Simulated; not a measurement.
**BF (singlet): correlated methods under varied settings**

Aim: run BF (singlet) at one geometry under a spread of methods and options, and see what each costs and gives.

The runs use an electronic-structure code, Gaussian basis; the settings change from run to run.

7 further runs of the same task are left out: 1 that didn't finish, 6 set aside as unsound or not needed.

### Step 1. The system

The geometry is a PBE0/def2-TZVP stationary point (not a proven minimum).

2 atoms, charge 0, spin multiplicity 1.

Atoms are counted from 1 here; the program's logs count them from 0.

Bond lengths: B1–F2 1.263 Å.

### Step 2. CISD/6-31G

The input, in.yaml:

```yaml
crystal:
  periodic: [false, false, false]
  atoms:
    - {symbol: B, position_ang: [0.000000, 0.000000, 0.000000]}
    - {symbol: F, position_ang: [0.000000, 0.000000, 1.263100]}
basis:
  gaussian: {orbitals: 6-31G, point_charges: [{charge: 1.00, position_ang: [4.239, -0.536, -0.144]}]}
correlation: {active_space: {ras: {orbitals: [5, 0, 11], electrons: 10, max_holes: 2, max_particles: 2}, fixed_orbitals: true}}
output: {forces: true}
```

Run with:

```bash
dft run in.yaml --threads 1 --pin off --events-out ev --progress --plain --max-ram 2393MiB
```

The log of the run:

```text
Functional definition: HF
  name "HF"
  cite "Fock, Z. Phys. 61, 126 (1930) doi:10.1007/BF01340294"
  parent pbe
  exchange = exact_x
  correlation = 0
201 factors; integrals over basis functions are off by at most 1.2e-4 eV
mean field evaluation 1: about -3374.9741 eV, gradient 1.9e1 eV
mean field evaluation 2: about -3374.9765 eV, gradient 1.9e1 eV
mean field evaluation 4: about -3375.7375 eV, gradient 9.5e-1 eV
mean field evaluation 8: about -3375.7421 eV, gradient 1.0e-3 eV
mean field -3375.74206120 eV, -124.0562325891 hartree, gradient 1.9e-6 eV, S^2 0.000000; 0 other end points of the search recorded, 0 dependent functions left out
reference -3375.74206120 eV, -124.0562325891 hartree; 7, 7 occupied and 11, 11 virtual orbitals, 201 factors
state -3380.31954746 eV, -124.2244521064 hartree
the calculation of the forces begins
Total energy: -3380.31954746 eV, -124.2244521064 hartree
Atom 0 at     0.000000     0.000000     0.000000 Å, force     0.116428    -0.014722    -3.484342 eV/Å
Atom 1 at     0.000000     0.000000     1.263100 Å, force    -0.108054     0.013663     3.516254 eV/Å
Dipole moment:    -0.117734     0.014887     0.101422 e Å
```

It took 0.91 s on 1 thread of AMD EPYC, shared host.

From the report: 4,236 determinants.

### Step 3. MRCISD+Q(relaxed)(10,6)/def2-SVP

The input, in.yaml:

```yaml
crystal:
  periodic: [false, false, false]
  atoms:
    - {symbol: B, position_ang: [0.000000, 0.000000, 0.000000]}
    - {symbol: F, position_ang: [0.000000, 0.000000, 1.263100]}
basis:
  gaussian: {orbitals: def2-SVP}
hamiltonian: {pseudopotentials: {relativity: none}}
correlation: {method: fic_mrcisd_q_relaxed, electrons: outside_noble_gas, active_space: {window: {electrons: 10, orbitals: 6}, states: [{multiplicity: 1, weights: [0.5, 0.5, 0.5]}]}}
scf: {lower_state_search: full}
```

Launched as before.

The log of the run:

```text
Functional definition: HF
  name "HF"
  cite "Fock, Z. Phys. 61, 126 (1930) doi:10.1007/BF01340294"
  parent pbe
  exchange = exact_x
  correlation = 0
465 factors; integrals over basis functions are off by at most 1.1e-7 eV
mean field evaluation 1: about -3373.4437 eV, gradient 2.0e1 eV
mean field evaluation 2: about -3373.4457 eV, gradient 2.0e1 eV
mean field evaluation 4: about -3374.2817 eV, gradient 1.3e0 eV
mean field evaluation 8: about -3374.2900 eV, gradient 4.7e-4 eV
mean field -3374.29001054 eV, -124.0028707113 hartree, gradient 3.4e-6 eV, S^2 0.000000; 0 other end points of the search recorded, 0 dependent functions left out
reference -3374.29001054 eV, -124.0028707113 hartree; 7, 7 occupied and 21, 21 virtual orbitals, 465 factors
state -3374.55153831 eV, -124.0124816799 hartree
state -3367.78146782 eV, -123.7636861783 hartree
state -3362.40458760 eV, -123.5660894745 hartree
contracted CI cycle   1: correlation 0.00000000 eV, 0.0000000000 hartree, residual 2.97e1 eV
contracted CI cycle   2: correlation -6.24991943 eV, -0.2296803027 hartree, residual 4.13e0 eV
contracted CI cycle   3: correlation -6.46489284 eV, -0.2375804296 hartree, residual 1.71e0 eV
contracted CI cycle   4: correlation -6.50204898 eV, -0.2389458929 hartree, residual 6.54e-1 eV
contracted CI cycle   5: correlation -6.50725725 eV, -0.2391372933 hartree, residual 2.68e-1 eV
contracted CI cycle   6: correlation -6.50828259 eV, -0.2391749735 hartree, residual 9.53e-2 eV
contracted CI cycle   7: correlation -6.50840270 eV, -0.2391793877 hartree, residual 2.98e-2 eV
contracted CI cycle   8: correlation -6.50841394 eV, -0.2391798008 hartree, residual 1.00e-2 eV
contracted CI cycle   9: correlation -6.50841508 eV, -0.2391798426 hartree, residual 3.36e-3 eV
contracted CI cycle  10: correlation -6.50841522 eV, -0.2391798480 hartree, residual 1.11e-3 eV
state -3374.55153831 eV, -124.0124816799 hartree; corrected -3381.51923968 eV, -124.2685399823 hartree
contracted CI cycle   1: correlation 0.00000000 eV, 0.0000000000 hartree, residual 2.98e1 eV
contracted CI cycle   2: correlation -6.40952298 eV, -0.2355456250 hartree, residual 4.14e0 eV
contracted CI cycle   3: correlation -6.60955821 eV, -0.2428967841 hartree, residual 1.55e0 eV
contracted CI cycle   4: correlation -6.63732083 eV, -0.2439170417 hartree, residual 5.14e-1 eV
contracted CI cycle   5: correlation -6.64031139 eV, -0.2440269425 hartree, residual 1.78e-1 eV
contracted CI cycle   6: correlation -6.64072966 eV, -0.2440423136 hartree, residual 6.17e-2 eV
contracted CI cycle   7: correlation -6.64078059 eV, -0.2440441855 hartree, residual 2.02e-2 eV
contracted CI cycle   8: correlation -6.64078561 eV, -0.2440443700 hartree, residual 6.50e-3 eV
contracted CI cycle   9: correlation -6.64078611 eV, -0.2440443884 hartree, residual 1.85e-3 eV
contracted CI cycle  10: correlation -6.64078616 eV, -0.2440443900 hartree, residual 5.17e-4 eV
state -3367.78146782 eV, -123.7636861783 hartree; corrected -3374.90722840 eV, -124.0255530494 hartree
contracted CI cycle   1: correlation 0.00000000 eV, 0.0000000000 hartree, residual 2.99e1 eV
contracted CI cycle   2: correlation -6.53565617 eV, -0.2401809343 hartree, residual 4.16e0 eV
contracted CI cycle   3: correlation -6.74893541 eV, -0.2480188017 hartree, residual 1.72e0 eV
contracted CI cycle   4: correlation -6.79035232 eV, -0.2495408451 hartree, residual 8.04e-1 eV
contracted CI cycle   5: correlation -6.80291734 eV, -0.2500026012 hartree, residual 5.46e-1 eV
contracted CI cycle   6: correlation -6.81131378 eV, -0.2503111646 hartree, residual 4.84e-1 eV
contracted CI cycle   7: correlation -6.81267202 eV, -0.2503610788 hartree, residual 2.57e-1 eV
contracted CI cycle   8: correlation -6.80903205 eV, -0.2502273126 hartree, residual 1.71e0 eV
contracted CI cycle   9: correlation -6.81383121 eV, -0.2504036783 hartree, residual 8.27e-2 eV
contracted CI cycle  10: correlation -6.81392328 eV, -0.2504070620 hartree, residual 3.75e-2 eV
contracted CI cycle  11: correlation -6.81394679 eV, -0.2504079257 hartree, residual 2.03e-2 eV
contracted CI cycle  12: correlation -6.81395497 eV, -0.2504082263 hartree, residual 1.18e-2 eV
contracted CI cycle  13: correlation -6.81395753 eV, -0.2504083205 hartree, residual 6.95e-3 eV
contracted CI cycle  14: correlation -6.81395816 eV, -0.2504083437 hartree, residual 3.16e-3 eV
contracted CI cycle  15: correlation -6.81395828 eV, -0.2504083482 hartree, residual 1.01e-3 eV
contracted CI cycle  16: correlation -6.81395830 eV, -0.2504083487 hartree, residual 4.15e-4 eV
contracted CI cycle  17: correlation -6.81395830 eV, -0.2504083488 hartree, residual 2.28e-4 eV
state -3362.40458760 eV, -123.5660894745 hartree; corrected -3369.86884527 eV, -123.8403958844 hartree
Total energy: -3375.43177112 eV, -124.0448296387 hartree
```

It took 4 s on 1 thread of AMD EPYC, shared host.

From the report: 14 determinants; active occupations (of the averaged states) 2.00, 2.00, 2.00, 1.99, 1.01, 1.00.

### Step 4. CCSDT on RHF/def2-SVP

The input, in.yaml:

```yaml
crystal:
  periodic: [false, false, false]
  atoms:
    - {symbol: B, position_ang: [0.000000, 0.000000, 0.000000]}
    - {symbol: F, position_ang: [0.000000, 0.000000, 1.263100]}
basis:
  gaussian: {orbitals: def2-SVP}
magnetization: {spin_polarized: false}
correlation: {method: ccsdt, electrons: outside_noble_gas}
output: {forces: true}
```

Launched as before.

The log of the run (excerpt; [...] marks lines left out):

```text
Functional definition: HF
  name "HF"
  cite "Fock, Z. Phys. 61, 126 (1930) doi:10.1007/BF01340294"
  parent pbe
[...]
465 factors; integrals over basis functions are off by at most 1.1e-7 eV
[...]
mean field -3374.29001054 eV, -124.0028707113 hartree, gradient 3.4e-6 eV, S^2 0.000000; 0 other end points of the search recorded, 0 dependent functions left out
2 core orbitals not correlated: weight in the atoms' cores, before any rotation towards them, 1.000 or more for the frozen orbitals, at most 0.000 for the correlated occupied ones
reference -3374.29001054 eV, -124.0028707113 hartree; 5, 5 occupied and 21, 21 virtual orbitals, 465 factors
second order -6.71627218 eV of doubles, -0.00000000 eV of singles
cycle   1  -6.81975227 eV  change   -1.0e-1 eV  update   9.0e-2
[...]
cycle  13  -7.31230361 eV  change    8.3e-7 eV  update   4.4e-7
[...]
Total energy: -3381.60231415 eV, -124.2715929126 hartree
Atom 0 at     0.000000     0.000000     0.000000 Å, force     0.000000    -0.000000    -0.583334 eV/Å
Atom 1 at     0.000000     0.000000     1.263100 Å, force    -0.000000     0.000000     0.583333 eV/Å
Dipole moment:    -0.000000     0.000000     0.215058 e Å
```

It took 8 s on 1 thread of AMD EPYC, shared host.

From the report: correlation -7.3123 eV; T1 0.017; largest double amplitude 0.12.

### Step 5. CCSDT(Q) on RHF/def2-SVP

Edit in.yaml of step 4 so:

```diff
@@ -8,3 +8,2 @@
 magnetization: {spin_polarized: false}
-correlation: {method: ccsdt, electrons: outside_noble_gas}
-output: {forces: true}
+correlation: {method: ccsdt_q, electrons: outside_noble_gas}
```

The command is unchanged.

The log of the run (excerpt; [...] marks lines left out):

```text
Functional definition: HF
  name "HF"
  cite "Fock, Z. Phys. 61, 126 (1930) doi:10.1007/BF01340294"
  parent pbe
[...]
465 factors; integrals over basis functions are off by at most 1.1e-7 eV
[...]
mean field -3374.29001054 eV, -124.0028707113 hartree, gradient 3.4e-6 eV, S^2 0.000000; 0 other end points of the search recorded, 0 dependent functions left out
2 core orbitals not correlated: weight in the atoms' cores, before any rotation towards them, 1.000 or more for the frozen orbitals, at most 0.000 for the correlated occupied ones
reference -3374.29001054 eV, -124.0028707113 hartree; 5, 5 occupied and 21, 21 virtual orbitals, 465 factors
second order -6.71627218 eV of doubles, -0.00000000 eV of singles
cycle   1  -6.81975227 eV  change   -1.0e-1 eV  update   9.0e-2
[...]
cycle  13  -7.31230360 eV  change    8.1e-7 eV  update   4.4e-7
perturbative correction -0.01584069 eV, -0.0005821346 hartree
Total energy: -3381.61815483 eV, -124.2721750469 hartree
```

Wall time 4.5 s (1 thread of AMD EPYC, shared host).

From the report: correlation -7.3281 eV; T1 0.017; largest double amplitude 0.12.

### Step 6. All runs side by side

| level | correlated | functions | energy (eV) | time |
| --- | --- | --- | --- | --- |
| CISD/6-31G (beside a point charge) | outside noble gas | 18 | -3380.3195 | 0.91 s |
| MRCISD+Q(relaxed)(10,6)/def2-SVP (mean of several states) | outside noble gas | 28 | -3375.4318 | 4 s |
| CCSDT on RHF/def2-SVP | outside noble gas | 28 | -3381.6023 | 8 s |
| CCSDT(Q) on RHF/def2-SVP | outside noble gas | 28 | -3381.6182 | 4.5 s |

### Step 7. Outcome

| quantity | value |
| --- | --- |
| runs | 4 |
| quickest | CISD/6-31G (beside a point charge), 0.91 s |
| slowest | CCSDT on RHF/def2-SVP, 8 s |

In words: Total energies in different bases, with other cores or another treatment of relativity can't be set against each other. CCSDT on RHF/def2-SVP took 9 times as long as CISD/6-31G (beside a point charge); the jobs differ in more than the method.
